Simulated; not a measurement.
# BSiH (singlet): trial inputs and their diagnosis at distance B2–H3 = 1.186 Å

4 inputs are run for BSiH (singlet) as typed; the log has to tell whether the result can be used and what must change.

The runs use an electronic-structure code, Gaussian basis; the settings change from run to run.

20 further runs of the same task are left out: 2 for a known fault of the program, 16 that didn't finish, 2 set aside as unsound or not needed.

## 1. The system

The geometry derives from a PBE0/def2-TZVP stationary point (not a proven minimum). One bond is set to the value named and the two fragments are kept rigid.

3 atoms, charge 0, spin multiplicity 1.

Atoms are counted from 1 here; the program's logs count them from 0.

Bond lengths: Si1–B2 1.895 Å, B2–H3 1.186 Å. Angles: Si1–B2–H3 180.0°.

## 2. Attempt 1

Input file in.yaml:

```yaml
crystal:
  periodic: [false, false, false]
  atoms:
    - {symbol: Si, position_ang: [0.000000, 0.000000, 1.658754]}
    - {symbol: B, position_ang: [0.000000, 0.000000, -0.236394]}
    - {symbol: H, position_ang: [0.000000, 0.000000, -1.422360]}
basis:
  gaussian: {orbitals: 6-31G}
correlation: {active_space: {ras: {orbitals: [4, 0, 14], electrons: 28, max_holes: 2, max_particles: 2}, fixed_orbitals: true}}
scf: {lower_state_search: off}
output: {forces: true}
```

Launch:

```console
dft run in.yaml --threads 1 --pin off --events-out ev --progress --plain --max-ram 2393MiB
```

Standard output:

```text
Functional definition: HF
  name "HF"
  cite "Fock, Z. Phys. 61, 126 (1930) doi:10.1007/BF01340294"
  parent pbe
  exchange = exact_x
  correlation = 0
these checks for a lower state are left out or cut short: starts, cluster_reference, orbital_swaps, neighbouring_geometries, increment
298 factors; integrals over basis functions are off by at most 2.5e-4 eV
mean field evaluation 1: about -8543.7944 eV, gradient 8.6e0 eV
mean field evaluation 2: about -8543.7953 eV, gradient 8.6e0 eV
mean field evaluation 4: about -8544.2782 eV, gradient 1.1e0 eV
mean field evaluation 8: about -8544.2877 eV, gradient 1.4e-3 eV
mean field -8544.28773863 eV, -313.9967828683 hartree, gradient 4.2e-6 eV, S^2 0.000000; 0 other end points of the search recorded, 0 dependent functions left out
reference -8544.28773863 eV, -313.9967828683 hartree; 10, 10 occupied and 14, 14 virtual orbitals, 298 factors
Error: 28 electrons in 18 orbitals form no window around the highest filled level of the reference
```

Run time: 0.09 s. Hardware: 1 thread of Arm Neoverse V2, shared host.

What is wrong: The run stopped with an error. The electron count of the restricted space is wrong. Cure: count the correlated electrons again.

## 3. Attempt 2

Input file in.yaml:

```yaml
crystal:
  periodic: [false, false, false]
  atoms:
    - {symbol: Si, position_ang: [0.000000, 0.000000, 1.658754]}
    - {symbol: B, position_ang: [0.000000, 0.000000, -0.236394]}
    - {symbol: H, position_ang: [0.000000, 0.000000, -1.422360]}
basis:
  gaussian: {orbitals: cc-pVDZ}
magnetization: {spin_polarized: false}
correlation: {method: full_ci, electrons: outside_noble_gas}
output: {forces: true}
```

Launched as before.

Standard output:

```text
Error: YAML parse error: error: line 10 column 23: unknown variant `full_ci`, expected one of mp2, rpa, ccsd, ccsd_t, bccd, bccd_t, ccsdt, ccsdt_q, ccsdt_q_b, ccsdtq, fci, sc_nevpt2, fic_nevpt4_sd, fic_mrcisd_q, fic_mrcisd_q_relaxed
  --> <input>:10:23
   |
 8 |   gaussian: {orbitals: cc-pVDZ}
 9 | magnetization: {spin_polarized: false}
10 | correlation: {method: full_ci, electrons: outside_noble_gas}
   |                       ^ unknown variant `full_ci`, expected one of mp2, rpa, ccsd, ccsd_t, bccd, bccd_t, ccsdt, ccsdt_q, ccsdt_q_b, ccsdtq, fci, sc_nevpt2, fic_nevpt4_sd, fic_mrcisd_q, fic_mrcisd_q_relaxed
11 | output: {forces: true}
   |
```

Wall time 0.03 s (1 thread of Arm Neoverse V2, shared host).

Diagnosis: The run was refused. The method's name isn't one that the program knows. Fix: name one from the list in the message.

## 4. Attempt 3

Input file in.yaml:

```yaml
crystal:
  periodic: [false, false, false]
  atoms:
    - {symbol: Si, position_ang: [0.000000, 0.000000, 3.134547]}
    - {symbol: B, position_ang: [0.000000, 0.000000, -0.446714]}
    - {symbol: H, position_ang: [0.000000, 0.000000, -2.687834]}
basis:
  gaussian: {orbitals: 6-31G}
magnetization: {spin_polarized: false}
correlation: {method: ccsd_t, electrons: outside_noble_gas}
scf: {omitted_lower_state_checks: [cluster_reference]}
output: {forces: true}
```

Same command.

Standard output:

```text
Functional definition: HF
  name "HF"
  cite "Fock, Z. Phys. 61, 126 (1930) doi:10.1007/BF01340294"
  parent pbe
  exchange = exact_x
  correlation = 0
these checks for a lower state are left out or cut short: cluster_reference
298 factors; integrals over basis functions are off by at most 1.4e-4 eV
mean field evaluation 1: about -8536.7154 eV, gradient 1.3e1 eV
mean field evaluation 2: about -8536.7158 eV, gradient 1.3e1 eV
mean field evaluation 4: about -8538.3611 eV, gradient 1.2e0 eV
mean field evaluation 8: about -8538.3817 eV, gradient 1.5e-3 eV
mean field evaluation 16: about -8538.3842 eV, gradient 6.8e-2 eV
mean field evaluation 32: about -8536.1646 eV, gradient 1.3e1 eV
mean field evaluation 64: about -8530.7387 eV, gradient 9.1e0 eV
mean field -8538.38173876 eV, -313.7797413763 hartree, gradient 7.9e-6 eV, S^2 0.000000; 10 other end points of the search recorded, 0 dependent functions left out; unrestricted orbitals would lower it
6 core orbitals not correlated: weight in the atoms' cores, before any rotation towards them, 1.000 or more for the frozen orbitals, at most 0.000 for the correlated occupied ones
reference -8538.38173876 eV, -313.7797413763 hartree; 4, 4 occupied and 14, 14 virtual orbitals, 298 factors
second order -2.12757541 eV of doubles, -0.00000000 eV of singles
cycle   1  -2.90267767 eV  change   -7.8e-1 eV  update   1.2e-1
cycle   2  -3.59329325 eV  change   -6.9e-1 eV  update   6.7e-2
cycle   3  -3.63123412 eV  change   -3.8e-2 eV  update   2.4e-2
cycle   4  -3.64221215 eV  change   -1.1e-2 eV  update   1.8e-2
cycle   5  -3.66529407 eV  change   -2.3e-2 eV  update   1.5e-2
cycle   6  -3.67763691 eV  change   -1.2e-2 eV  update   1.2e-2
cycle   7  -3.68304701 eV  change   -5.4e-3 eV  update   8.2e-3
cycle   8  -3.69184440 eV  change   -8.8e-3 eV  update   5.2e-3
cycle   9  -3.69738242 eV  change   -5.5e-3 eV  update   4.4e-3
cycle  10  -3.69653485 eV  change    8.5e-4 eV  update   4.1e-3
cycle  11  -3.69710057 eV  change   -5.7e-4 eV  update   3.7e-3
cycle  12  -3.69993473 eV  change   -2.8e-3 eV  update   3.1e-3
cycle  13  -3.70871634 eV  change   -8.8e-3 eV  update   2.2e-3
cycle  14  -3.71215121 eV  change   -3.4e-3 eV  update   1.1e-3
cycle  15  -3.71162796 eV  change    5.2e-4 eV  update   6.8e-4
cycle  16  -3.71109995 eV  change    5.3e-4 eV  update   3.8e-4
cycle  17  -3.71097006 eV  change    1.3e-4 eV  update   2.8e-4
cycle  18  -3.71089154 eV  change    7.9e-5 eV  update   2.1e-4
cycle  19  -3.71113299 eV  change   -2.4e-4 eV  update   1.4e-4
cycle  20  -3.71118334 eV  change   -5.0e-5 eV  update   7.9e-5
cycle  21  -3.71114801 eV  change    3.5e-5 eV  update   3.1e-5
cycle  22  -3.71114579 eV  change    2.2e-6 eV  update   1.4e-5
cycle  23  -3.71115202 eV  change   -6.2e-6 eV  update   7.4e-6
cycle  24  -3.71115587 eV  change   -3.8e-6 eV  update   4.2e-6
cycle  25  -3.71115696 eV  change   -1.1e-6 eV  update   2.6e-6
cycle  26  -3.71115570 eV  change    1.3e-6 eV  update   1.4e-6
cycle  27  -3.71115407 eV  change    1.6e-6 eV  update   6.9e-7
cycle  28  -3.71115322 eV  change    8.5e-7 eV  update   5.3e-7
cycle  29  -3.71115235 eV  change    8.7e-7 eV  update   3.5e-7
cycle  30  -3.71115206 eV  change    2.9e-7 eV  update   2.5e-7
cycle  31  -3.71115183 eV  change    2.3e-7 eV  update   1.4e-7
perturbative correction -0.09443058 eV, -0.0034702600 hartree
the calculation of the forces begins
mean field evaluation 96: about -8538.3820 eV, gradient 2.2e-2 eV
Total energy: -8542.18732117 eV, -313.9195939504 hartree
Atom 0 at     0.000000     0.000000     3.134547 Å, force    -0.000000     0.000000    -0.314477 eV/Å
Atom 1 at     0.000000     0.000000    -0.446714 Å, force     0.000000     0.000000    -1.492687 eV/Å
Atom 2 at     0.000000     0.000000    -2.687834 Å, force    -0.000000     0.000000     1.807164 eV/Å
Dipole moment:    -0.000000     0.000000     0.058751 e Å
Checks for a lower state left out: cluster_reference
```

Run time: 0.48 s. Hardware: 1 thread of Arm Neoverse V2, shared host.

What is wrong: The run converged, which proves nothing about the input. The coordinates are scaled by the bohr-ångström factor. The shortest distance is 2.24 Å, against 1.19 Å in the geometry of step 1. Its energy belongs to another geometry. Cure: restore the coordinates in ångström.

## 5. Attempt 4

Input file in.yaml:

```yaml
crystal:
  periodic: [false, false, false]
  atoms:
    - {symbol: Si, position_ang: [0.000000, 0.000000, 0.877813]}
    - {symbol: B, position_ang: [0.000000, 0.000000, -0.125100]}
    - {symbol: H, position_ang: [0.000000, 0.000000, -0.752713]}
basis:
  gaussian: {orbitals: 6-31G}
magnetization: {spin_polarized: false}
correlation: {method: ccsdt, electrons: outside_noble_gas, diis_vectors: 12}
```

The command is unchanged.

Standard output:

```text
Functional definition: HF
  name "HF"
  cite "Fock, Z. Phys. 61, 126 (1930) doi:10.1007/BF01340294"
  parent pbe
  exchange = exact_x
  correlation = 0
480 factors; integrals over basis functions are off by at most 1.2e-7 eV
mean field evaluation 1: about -8497.0647 eV, gradient 4.2e1 eV
mean field evaluation 2: about -8497.0897 eV, gradient 4.2e1 eV
mean field evaluation 4: about -8503.0037 eV, gradient 2.7e0 eV
mean field evaluation 8: about -8503.0654 eV, gradient 5.8e-5 eV
mean field evaluation 16: about -8502.9857 eV, gradient 2.7e0 eV
mean field evaluation 32: about -8496.2982 eV, gradient 1.6e-2 eV
a density is far from that of the atoms, so the factors are made again for it
507 factors; integrals over basis functions are off by at most 3.1e-8 eV
mean field evaluation 64: about -8496.2670 eV, gradient 2.8e0 eV
mean field -8503.06641519 eV, -312.4819271729 hartree, gradient 1.1e-6 eV, S^2 0.000000; 1 other end points of the search recorded, 0 dependent functions left out
6 core orbitals not correlated: weight in the atoms' cores, before any rotation towards them, 0.999 or more for the frozen orbitals, at most 0.000 for the correlated occupied ones
reference -8503.06641519 eV, -312.4819271729 hartree; 4, 4 occupied and 14, 14 virtual orbitals, 507 factors
second order -2.96811916 eV of doubles, -0.00000000 eV of singles
cycle   1  -3.17492321 eV  change   -2.1e-1 eV  update   7.2e-2
cycle   2  -3.38035884 eV  change   -2.1e-1 eV  update   3.2e-2
cycle   3  -3.48954765 eV  change   -1.1e-1 eV  update   1.9e-2
cycle   4  -3.48768529 eV  change    1.9e-3 eV  update   5.2e-3
cycle   5  -3.48741198 eV  change    2.7e-4 eV  update   2.4e-3
cycle   6  -3.48823737 eV  change   -8.3e-4 eV  update   8.6e-4
cycle   7  -3.48802813 eV  change    2.1e-4 eV  update   3.8e-4
cycle   8  -3.48795113 eV  change    7.7e-5 eV  update   1.3e-4
cycle   9  -3.48797992 eV  change   -2.9e-5 eV  update   5.6e-5
cycle  10  -3.48796657 eV  change    1.3e-5 eV  update   1.8e-5
cycle  11  -3.48795450 eV  change    1.2e-5 eV  update   6.8e-6
cycle  12  -3.48795426 eV  change    2.4e-7 eV  update   2.6e-6
cycle  13  -3.48795578 eV  change   -1.5e-6 eV  update   8.4e-7
cycle  14  -3.48795556 eV  change    2.2e-7 eV  update   2.5e-7
Total energy: -8506.55437075 eV, -312.6101071756 hartree
```

It took 0.48 s on 1 thread of Arm Neoverse V2, shared host.

**Diagnosis.** The run converged, which proves nothing about the input. The coordinates are scaled by the bohr-ångström factor. The shortest distance is 0.63 Å, against 1.19 Å in the geometry of step 1. Its energy belongs to another geometry. Cure: restore the coordinates in ångström.

## 6. How the runs ended

```
attempt                 level                ended                                                   cause    time
      1            CISD/6-31G  stopped by an error     the electron count of the restricted space is wrong  0.09 s
      2     'full_ci'/cc-pVDZ              refused      the method's name isn't one that the program knows  0.03 s
      3  CCSD(T) on RHF/6-31G            converged  the coordinates are scaled by the bohr-ångström factor  0.48 s
      4    CCSDT on RHF/6-31G            converged  the coordinates are scaled by the bohr-ångström factor  0.48 s
```

1 stopped by an error, 1 refused, 2 converged. The input that converges on a wrong geometry or spin is the dangerous one: no error points at it, so geometry and ⟨S²⟩ have to be checked.
